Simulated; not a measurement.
# C₂H₂N₂: geometry at several levels

The task, for C₂H₂N₂: geometry at several levels.

Program: an electronic-structure code. Level of theory: the levels named in each step. These are calculated values, not measurements.

## Step 1: The system as given

Bond lengths: H1–N2 1.020 Å, N2–C3 1.257 Å, C3–C4 1.430 Å, C4–N5 1.146 Å, C3–H6 1.088 Å. Angles: H1–N2–C3 115.7°, N2–C3–C4 125.9°, N2–C3–H6 118.3°, C4–C3–H6 115.8°, C3–C4–N5 176.9°.

As a file:

```xyz
6

H    -1.5296   -1.1592   -0.0001
N    -1.6731   -0.1492    0.0042
C    -0.6286    0.5493    0.0032
C     0.7123    0.0536   -0.0024
N     1.7640   -0.4017   -0.0055
H    -0.7322    1.6319    0.0075
```

## Step 2: A rough first relaxation, PBE-D4/def2-SVP

The input, input.yaml:

```yaml
crystal:
  periodic: [false, false, false]
  atoms:
    - { symbol: H, position_ang: [-1.52965, -1.15917, -0.0001] }
    - { symbol: "N", position_ang: [-1.67309, -0.14925, 0.00423] }
    - { symbol: C, position_ang: [-0.62855, 0.54925, 0.00321] }
    - { symbol: C, position_ang: [0.7123, 0.05358, -0.00235] }
    - { symbol: "N", position_ang: [1.76405, -0.4017, -0.0055] }
    - { symbol: H, position_ang: [-0.73225, 1.63193, 0.0075] }
basis:
  gaussian: { orbitals: def2-SVP }
hamiltonian:
  xc: pbe
  dispersion: d4
relax:
  f_tol: 0.03
  max_steps: 200
```

Started as:

```
> dft run input.yaml --threads 2 --pin off --max-ram 5120MiB --backend cpu --events-out ev --progress --plain --runs-dir out
```

After this run come: Relaxation, HF/STO-3G; Relaxation, HF/6-31G*; Relaxation, LDA/def2-SVP; Relaxation, PBE-D4/def2-SVP; Relaxation, PBE0-D4/def2-TZVPP; Relaxation, MP2/def2-TZVPP.

What does the calculation give? Wanted: N2–C3 at MP2/def2-TZVPP; C3–C4 at MP2/def2-TZVPP; C4–N5 at MP2/def2-TZVPP.

**Answer**, as computed:

| quantity | value |
| --- | --- |
| N2–C3 at MP2/def2-TZVPP | 1.278 Å |
| C3–C4 at MP2/def2-TZVPP | 1.446 Å |
| C4–N5 at MP2/def2-TZVPP | 1.172 Å |

In words: The N–C distance spreads over 0.035 Å, from HF/6-31G* (shortest) to PBE-D4/def2-SVP. The geometry at MP2/def2-TZVPP gives a rotational constant C of 4618.5 MHz for the commonest isotopes; measured is 4632.39 MHz (“Laboratory measurements and astronomical search for cyanomethanimine”, 2017, arxiv:1712.01543), a miss of -0.3 %. Ground-state constants hold zero-point motion. The misses by level: HF/STO-3G -1.9 % (2.7 s); HF/6-31G* +1.5 % (4.2 s); LDA/def2-SVP +0.5 % (3.3 s); PBE-D4/def2-SVP -1.2 % (1.8 s); PBE0-D4/def2-TZVPP +1.2 % (15 s); MP2/def2-TZVPP -0.3 % (32 s).

**Sources of the measured values.**

“Laboratory measurements and astronomical search for cyanomethanimine”, 2017, arxiv:1712.01543 reports, for the gas of C2H2N2: rotational constant 4632.39 ± 0.00014 MHz.

Cost: 7 timed runs behind this (inputs of 6 atoms) needed 1.1 to 17 s of wall time each (median 2.4 s), on 2 threads of AMD EPYC 9R45 (Zen 5). For example: PBE-D4/def2-SVP relaxation, 1.1 s; LDA/def2-SVP relaxation, 1.9 s; PBE0-D4/def2-TZVPP relaxation, 8.1 s; MP2/def2-TZVPP relaxation, 17 s. This isn't a like-for-like benchmark. The hosts were shared, so the times are rough. The program was a development build.
